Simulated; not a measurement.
# C₃H₅NO: one molecule under many settings

Aim: run C₃H₅NO under a spread of inputs, and see what each costs and gives.

The runs use an electronic-structure code, Gaussian basis; the settings change from run to run.

## Step 1: The molecule

An earlier PBE0-D4 in a triple-zeta def2 set relaxation fixed the geometry.

SMILES `NC1=COC1`, 10 atoms, charge 0, spin multiplicity 1.

Atoms are counted from 1 here; the program's logs count them from 0.

Bond lengths: N1–C2 1.384 Å, N1–H6 1.011 Å, N1–H7 1.010 Å, C2–C3 1.336 Å, C2–C5 1.502 Å, C3–O4 1.400 Å, C3–H8 1.081 Å, O4–C5 1.453 Å, C5–H9 1.093 Å, C5–H10 1.092 Å. Angles: C2–N1–H6 113.5°, C2–N1–H7 113.1°, H6–N1–H7 109.9°, N1–C2–C3 140.0°, N1–C2–C5 132.2°, C3–C2–C5 87.2°, C2–C3–O4 97.7°, C2–C3–H8 140.6°, O4–C3–H8 121.6°, C3–O4–C5 86.8°, C2–C5–O4 88.4°, C2–C5–H9 117.9°, C2–C5–H10 115.7°, O4–C5–H9 111.0°, O4–C5–H10 110.8°, H9–C5–H10 111.0°.

## Step 2: r2SCAN/cc-pVTZ

Options: finite nuclei, high accuracy.

Contents of in.yaml:

```yaml
crystal:
  periodic: [false, false, false]
  atoms:
    - {symbol: N, position_ang: [-1.232226, 0.185556, -1.053665]}
    - {symbol: C, position_ang: [-0.215125, -0.102271, -0.160652]}
    - {symbol: C, position_ang: [0.397429, -1.155416, 0.386556]}
    - {symbol: O, position_ang: [1.435358, -0.460306, 1.018353]}
    - {symbol: C, position_ang: [0.860910, 0.748262, 0.452008]}
    - {symbol: H, position_ang: [-1.844147, 0.927742, -0.743193]}
    - {symbol: H, position_ang: [-1.777349, -0.625348, -1.307474]}
    - {symbol: H, position_ang: [0.332423, -2.233404, 0.424042]}
    - {symbol: H, position_ang: [0.572237, 1.449851, 1.238634]}
    - {symbol: H, position_ang: [1.553789, 1.214135, -0.251709]}
basis:
  gaussian: {orbitals: cc-pVTZ, nuclear_model: gaussian}
hamiltonian: {xc: {name: r2SCAN}}
accuracy: high
output: {forces: true}
```

Command:

```sh
$ dft run in.yaml --threads 2 --pin off --events-out ev --progress --plain --max-ram 4352MiB
```

Output (excerpt; [...] marks lines left out):

```text
Functional definition: r2SCAN
  name "r2SCAN"
  cite "Furness, Kaplan, Ning, Perdew & Sun, J. Phys. Chem. Lett. 11, 8208 (2020) doi:10.1021/acs.jpclett.0c02405"
  cite "Furness, Kaplan, Ning, Perdew & Sun, J. Phys. Chem. Lett. 11, 9248 (2020) doi:10.1021/acs.jpclett.0c03077"
  parent r2scan
[...]
3978 factors; integrals over basis functions are off by at most 5.1e-9 eV
[...]
mean field -6725.97537730 eV, -247.1750360860 hartree, gradient 6.7e-8 eV, S^2 0.000000; 0 other end points of the search recorded, 0 dependent functions left out
[...]
reference -6725.97537815 eV, -247.1750361171 hartree; 19, 19 occupied and 201, 201 virtual orbitals, 3978 factors
Total energy: -6725.97537815 eV, -247.1750361171 hartree
Atom 0 at    -1.232226     0.185556    -1.053665 Å, force    -0.031314     0.072081    -0.187018 eV/Å
Atom 1 at    -0.215125    -0.102271    -0.160652 Å, force    -0.162924     0.135634    -0.036894 eV/Å
Atom 2 at     0.397429    -1.155416     0.386556 Å, force    -0.160238    -0.430530    -0.057364 eV/Å
Atom 3 at     1.435358    -0.460306     1.018353 Å, force     0.479468    -0.142826     0.342106 eV/Å
Atom 4 at     0.860910     0.748262     0.452008 Å, force    -0.097020     0.379468    -0.131389 eV/Å
Atom 5 at    -1.844147     0.927742    -0.743193 Å, force    -0.044512     0.009688     0.021321 eV/Å
Atom 6 at    -1.777349    -0.625348    -1.307474 Å, force    -0.033559    -0.024455     0.019052 eV/Å
Atom 7 at     0.332423    -2.233404     0.424042 Å, force     0.027717     0.006793     0.010067 eV/Å
Atom 8 at     0.572237     1.449851     1.238634 Å, force     0.015794    -0.000041     0.006813 eV/Å
Atom 9 at     1.553789     1.214135    -0.251709 Å, force     0.006589    -0.005813     0.013307 eV/Å
Dipole moment:    -0.490534     0.132871    -0.143947 e Å
```

Run time: 11 s. Hardware: 2 threads of AMD EPYC 9R45, shared host; peak memory 1.3 GiB.

Largest force 0.606 eV/Å, dipole 2.54 D.

## Step 3: CAM-B3LYP/def2-SVPD

Set apart from the defaults: density fitting with cc-pVTZ-jkfit, finite nuclei, a point charge of -1.00 e beside it.

in.yaml: that of step 2 with these lines changed.

```diff
@@ -14,5 +14,4 @@
 basis:
-  gaussian: {orbitals: cc-pVTZ, nuclear_model: gaussian}
-hamiltonian: {xc: {name: r2SCAN}}
-accuracy: high
+  gaussian: {orbitals: def2-SVPD, fitting: {mean_field: cc-pVTZ-jkfit}, nuclear_model: gaussian, point_charges: [{charge: -1.00, position_ang: [5.080, -0.649, -0.441]}]}
+hamiltonian: {xc: {name: CAM-B3LYP}}
 output: {forces: true}
```

Same command.

Output (excerpt; [...] marks lines left out):

```text
Functional definition: CAM-B3LYP
  name "CAM-B3LYP"
  cite "Yanai, Tew & Handy, Chem. Phys. Lett. 393, 51 (2004) doi:10.1016/j.cplett.2004.06.011"
  cite "Iikura, Tsuneda, Yanai & Hirao, J. Chem. Phys. 115, 3540 (2001) doi:10.1063/1.1383587"
  cite "Becke, Phys. Rev. A 38, 3098 (1988) doi:10.1103/PhysRevA.38.3098"
  cite "Lee, Yang & Parr, Phys. Rev. B 37, 785 (1988) doi:10.1103/PhysRevB.37.785"
  cite "Vosko, Wilk & Nusair, Can. J. Phys. 58, 1200 (1980) doi:10.1139/p80-159"
[...]
  # Exact exchange under (alpha + beta erf(omega r))/r, Becke's under what is left of 1/r.
[...]
545 factors; integrals over basis functions are off by at most 1.6e-1 eV
545 factors; integrals over basis functions are off by at most 1.7e-4 eV
[...]
mean field -6719.39725335 eV, -246.9332944894 hartree, gradient 3.9e-5 eV, S^2 0.000000; 0 other end points of the search recorded, 0 dependent functions left out
[...]
Atom 0 at    -1.232226     0.185556    -1.053665 Å, force    -0.267801     0.051911    -0.238051 eV/Å
Atom 1 at    -0.215125    -0.102271    -0.160652 Å, force     0.238868     0.034124     0.212844 eV/Å
Atom 2 at     0.397429    -1.155416     0.386556 Å, force     0.345285     0.136680     0.278353 eV/Å
Atom 3 at     1.435358    -0.460306     1.018353 Å, force    -0.591008    -0.072599    -0.087800 eV/Å
Atom 4 at     0.860910     0.748262     0.452008 Å, force     0.271547    -0.081766    -0.036579 eV/Å
Atom 5 at    -1.844147     0.927742    -0.743193 Å, force    -0.118723     0.115334     0.016613 eV/Å
Atom 6 at    -1.777349    -0.625348    -1.307474 Å, force    -0.087405    -0.113391    -0.111060 eV/Å
Atom 7 at     0.332423    -2.233404     0.424042 Å, force     0.020585    -0.266658    -0.042901 eV/Å
Atom 8 at     0.572237     1.449851     1.238634 Å, force    -0.070686     0.142134     0.185093 eV/Å
Atom 9 at     1.553789     1.214135    -0.251709 Å, force     0.203619     0.015924    -0.108794 eV/Å
Dipole moment:    -0.260846     0.090041    -0.137358 e Å
```

Wall time 1.1 s (2 threads of AMD EPYC 9R45, shared host).

Largest force 0.602 eV/Å, dipole 1.48 D.

## Step 4: r2SCAN0/def2-mTZVPP

This run has a grid of angular degree 11, D3(BJ) with three-body dispersion, relativity set to scalar, high accuracy.

in.yaml: that of step 3 with these lines changed.

```diff
@@ -14,4 +14,5 @@
 basis:
-  gaussian: {orbitals: def2-SVPD, fitting: {mean_field: cc-pVTZ-jkfit}, nuclear_model: gaussian, point_charges: [{charge: -1.00, position_ang: [5.080, -0.649, -0.441]}]}
-hamiltonian: {xc: {name: CAM-B3LYP}}
+  gaussian: {orbitals: def2-mTZVPP, final_grid: {core_spheres: 5, valence_spheres: 4, degree: 11}}
+hamiltonian: {xc: {name: r2SCAN0}, dispersion: d3bjatm, pseudopotentials: {relativity: scalar}}
+accuracy: high
 output: {forces: true}
```

Launched as before.

Output (excerpt; [...] marks lines left out):

```text
Functional definition: r2SCAN0
  name "r2SCAN0"
  cite "Bursch, Neugebauer, Ehlert & Grimme, J. Chem. Phys. 156, 134105 (2022) doi:10.1063/5.0086040"
  cite "Furness, Kaplan, Ning, Perdew & Sun, J. Phys. Chem. Lett. 11, 8208 (2020) doi:10.1021/acs.jpclett.0c02405"
  cite "Furness, Kaplan, Ning, Perdew & Sun, J. Phys. Chem. Lett. 11, 9248 (2020) doi:10.1021/acs.jpclett.0c03077"
  parent r2scan
[...]
2792 factors; integrals over basis functions are off by at most 5.7e-9 eV
[...]
mean field -6728.15519447 eV, -247.2551428894 hartree, gradient 4.5e-8 eV, S^2 0.000000; 0 other end points of the search recorded, 0 dependent functions left out
[...]
reference -6728.15519472 eV, -247.2551428985 hartree; 19, 19 occupied and 111, 111 virtual orbitals, 2792 factors
Total energy: -6728.20801880 eV, -247.2570841478 hartree
Relativity: scalar
Atom 0 at    -1.232226     0.185556    -1.053665 Å, force    -0.104866     0.014828    -0.006290 eV/Å
Atom 1 at    -0.215125    -0.102271    -0.160652 Å, force     0.069098    -0.332084     0.124991 eV/Å
Atom 2 at     0.397429    -1.155416     0.386556 Å, force    -0.222901     0.061281    -0.161743 eV/Å
Atom 3 at     1.435358    -0.460306     1.018353 Å, force     0.031551    -0.084354     0.041533 eV/Å
Atom 4 at     0.860910     0.748262     0.452008 Å, force     0.073263     0.616948    -0.071536 eV/Å
Atom 5 at    -1.844147     0.927742    -0.743193 Å, force     0.119593    -0.179822    -0.027292 eV/Å
Atom 6 at    -1.777349    -0.625348    -1.307474 Å, force     0.092418     0.147962     0.067442 eV/Å
Atom 7 at     0.332423    -2.233404     0.424042 Å, force     0.024132     0.161217    -0.000595 eV/Å
Atom 8 at     0.572237     1.449851     1.238634 Å, force     0.041970    -0.205339    -0.066575 eV/Å
Atom 9 at     1.553789     1.214135    -0.251709 Å, force    -0.124259    -0.200637     0.100065 eV/Å
Dipole moment:    -0.511006     0.133474    -0.149763 e Å
```

Wall time 3.1 s (2 threads of AMD EPYC 9R45, shared host); peak memory 0.52 GiB.

Largest force 0.625 eV/Å, dipole 2.64 D.

## Step 5: B97M-V/pcseg-2

Set apart from the defaults: density fitting with cc-pVTZ-jkfit, a point charge of 2.00 e beside it.

in.yaml: that of step 4 with these lines changed.

```diff
@@ -14,5 +14,3 @@
 basis:
-  gaussian: {orbitals: def2-mTZVPP, final_grid: {core_spheres: 5, valence_spheres: 4, degree: 11}}
-hamiltonian: {xc: {name: r2SCAN0}, dispersion: d3bjatm, pseudopotentials: {relativity: scalar}}
-accuracy: high
-output: {forces: true}
+  gaussian: {orbitals: pcseg-2, fitting: {mean_field: cc-pVTZ-jkfit}, point_charges: [{charge: 2.00, position_ang: [4.592, -0.036, 0.556]}]}
+hamiltonian: {xc: {name: B97M-V}}
```

The command is unchanged.

Output (excerpt; [...] marks lines left out):

```text
Functional definition: B97M-V
  name "B97M-V"
  cite "Mardirossian & Head-Gordon, J. Chem. Phys. 142, 074111 (2015) doi:10.1063/1.4907719"
  cite "Becke, J. Chem. Phys. 107, 8554 (1997) doi:10.1063/1.475007"
  cite "Vydrov & Van Voorhis, J. Chem. Phys. 133, 244103 (2010) doi:10.1063/1.3521275"
  # Of w^i u^j: cxij and so on, Table III.
[...]
  gx(w, u) = cx00 + cx01*u + cx02*u^2 + (cx10 + cx11*u)*w
  gss(w, u) = css00 + css02*u^2 + css10*w + (css32*w^3 + css42*w^4)*u^2
  gos(w, u) = cos00 + cos01*u + cos03*u^3 + cos10*w + cos32*w^3*u^2
[...]
      + integral(e_c_pw_mod_opposite_spin*gos(b97_w_opposite, b97_u_opposite)) + vv10(b, c)
545 factors; integrals over basis functions are off by at most 7.9e-1 eV
[...]
mean field -6730.37864295 eV, -247.3368531138 hartree, gradient 3.3e-5 eV, S^2 0.000000; 0 other end points of the search recorded, 0 dependent functions left out
reference -6730.37870879 eV, -247.3368555334 hartree; 19, 19 occupied and 201, 201 virtual orbitals, 545 factors
Total energy: -6730.37870879 eV, -247.3368555334 hartree
```

Run time: 3.1 s. Hardware: 2 threads of AMD EPYC 9R45, shared host.

## Step 6: B97M-V/cc-pVTZ

This run has charge -1, multiplicity 2, atoms shaken by 0.15 Å, finite nuclei.

Contents of in.yaml:

```yaml
crystal:
  periodic: [false, false, false]
  atoms:
    - {symbol: N, position_ang: [-1.226830, 0.104280, -1.260509]}
    - {symbol: C, position_ang: [-0.104009, -0.213326, -0.330468]}
    - {symbol: C, position_ang: [0.232874, -0.882066, 0.470365]}
    - {symbol: O, position_ang: [1.375555, -0.506066, 1.301600]}
    - {symbol: C, position_ang: [0.645201, 0.646370, 0.330511]}
    - {symbol: H, position_ang: [-1.862777, 0.787887, -0.704867]}
    - {symbol: H, position_ang: [-1.728430, -0.644959, -1.182922]}
    - {symbol: H, position_ang: [0.304907, -2.250911, 0.649057]}
    - {symbol: H, position_ang: [0.665324, 1.432470, 0.989496]}
    - {symbol: H, position_ang: [1.433325, 0.958113, -0.330133]}
basis:
  gaussian: {orbitals: cc-pVTZ, nuclear_model: gaussian}
total_charge: -1
magnetization: {spin_polarized: true, initial_magnetization: 1}
hamiltonian: {xc: {name: B97M-V}}
output: {forces: true}
```

The command is unchanged.

Output (excerpt; [...] marks lines left out):

```text
Functional definition: B97M-V
  name "B97M-V"
  cite "Mardirossian & Head-Gordon, J. Chem. Phys. 142, 074111 (2015) doi:10.1063/1.4907719"
  cite "Becke, J. Chem. Phys. 107, 8554 (1997) doi:10.1063/1.475007"
  cite "Vydrov & Van Voorhis, J. Chem. Phys. 133, 244103 (2010) doi:10.1063/1.3521275"
  # Of w^i u^j: cxij and so on, Table III.
[...]
  gx(w, u) = cx00 + cx01*u + cx02*u^2 + (cx10 + cx11*u)*w
  gss(w, u) = css00 + css02*u^2 + css10*w + (css32*w^3 + css42*w^4)*u^2
  gos(w, u) = cos00 + cos01*u + cos03*u^3 + cos10*w + cos32*w^3*u^2
[...]
      + integral(e_c_pw_mod_opposite_spin*gos(b97_w_opposite, b97_u_opposite)) + vv10(b, c)
1134 factors; their error is unknown
[...]
mean field -6720.28287711 eV, -246.9658405625 hartree, gradient 2.4e-5 eV, S^2 0.752340; 1 other end points of the search recorded, 0 dependent functions left out
[...]
Atom 0 at    -1.226830     0.104280    -1.260509 Å, force     3.214032     5.661339     0.965816 eV/Å
Atom 1 at    -0.104009    -0.213326    -0.330468 Å, force   -13.241287    13.880854   -18.271477 eV/Å
Atom 2 at     0.232874    -0.882066     0.470365 Å, force     9.559303   -23.397857    18.654722 eV/Å
Atom 3 at     1.375555    -0.506066     1.301600 Å, force    -1.853571    -0.389826    -0.512405 eV/Å
Atom 4 at     0.645201     0.646370     0.330511 Å, force     6.426703     7.132914    -1.111900 eV/Å
Atom 5 at    -1.862777     0.787887    -0.704867 Å, force     1.159902    -0.531753    -0.824990 eV/Å
Atom 6 at    -1.728430    -0.644959    -1.182922 Å, force    -4.084899    -6.108784    -0.019860 eV/Å
Atom 7 at     0.304907    -2.250911     0.649057 Å, force    -0.737857     1.934946    -0.346602 eV/Å
Atom 8 at     0.665324     1.432470     0.989496 Å, force    -1.806636     1.594499     1.790641 eV/Å
Atom 9 at     1.433325     0.958113    -0.330133 Å, force     1.364310     0.223668    -0.323943 eV/Å
Dipole moment:    -0.025369     0.399996    -0.030140 e Å
```

Run time: 8.5 s. Hardware: 2 threads of AMD EPYC 9R45, shared host.

Largest force 31.414 eV/Å, ⟨S²⟩ 0.752.

[end of part 1 of 2]
